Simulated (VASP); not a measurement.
# Lattice constant a of diamond and zinc-blende semiconductors: measurement against LDA

Computed values from VASP (plane waves, PAW); cells keep the symmetry of their structure type. Static lattice, each level at its own minimum.

Here x stands for LDA a and y for measured a.

| solid | LDA a (Å) | measured a (Å) | cut-off (eV) | basis of the measured value |
|---|---|---|---|---|
| BAs | 4.743 | 4.777 | 520 | room temperature, as measured |
| ZnS | 5.303 | 5.410 | 520 | room temperature, as measured |
| BeTe | 5.562 | 5.626 | 520 | unstated, as measured |
| CdS | 5.773 | ? | 520 | room temperature, as measured |
| HgSe | 6.082 | 6.085 | 520 | 293 K, as measured |
| HgTe | 6.449 | 6.460 | 520 | room temperature, as measured |

Task: Fit y against x with a straight line, and predict the withheld value at x = 5.773.

Result: With u = x - 5.6, the rows have u = -0.8570, -0.2970, -0.0380, 0.4820, 0.8490. Means: u 0.027800, y 5.6716. About the means, the sum of products is 1.7147 and the sum of squares of u is 1.7734; the slope is their ratio. Least squares gives y = 5.6447 + 0.96693·u. Residuals (row less fit): -0.0390, 0.0525, 0.0180, -0.0258, -0.0056; standard error 0.0420 (degrees of freedom: 3). The slope is 0.967 with a standard error of 0.032. Before the fit, LDA less measured has mean -0.0438, mean absolute 0.0438 and median absolute 0.0340 Å over these 5 rows. At the withheld row, u = 0.1730, so y = 5.6447 + 0.96693 × 0.1730 = 5.8120 Å. The measured value is 5.832 Å, 0.0200 Å above the prediction (1.2 % of the range of y in the table). The row lies between fitted rows. From the scatter of the fitted rows alone, a prediction at this place has a standard error of 0.0463 Å, so the miss is 0.4 times that.

Plain LDA misses this row by -0.059 Å. These measured values aren't marked as zero-point corrected, so thermal and zero-point effects can be part of a miss beside the level's own error; see the basis column. CdS is here a metastable form; wurtzite is the usual one. The rows are a random draw of 6 from the 12 solids that have both values on this basis (room or unstated temperature), of 27 computed in this series. Not drawn: V to Ni and open 4f shells, rows kept for tests, unfit runs, cells that left their space group, values derived or compiled from fits, values whose temperature is given only as extrapolated, encyclopaedia, home-page and unnamed sources, sources from 2025 on, soft halide and hydride lattices. Measured values as quoted by these papers, many of them computational: BAs M J Lucero et al., Journal of Physics Condensed Matter (2012), arXiv:1111.4515; ZnS Martin Albrecht et al., Physical review. B, Condensed matter (1997), arXiv:cond-mat/9706128; BeTe Fabio Bernardini et al., Physical review. B, Condensed matter (2000), arXiv:cond-mat/0007180; CdS arXiv:1206.3780; HgSe Cardona et al., (2009), arXiv:0908.2634; HgTe R. J. Cava et al., Journal of Materials Chemistry C (2013), arXiv:1302.1059.
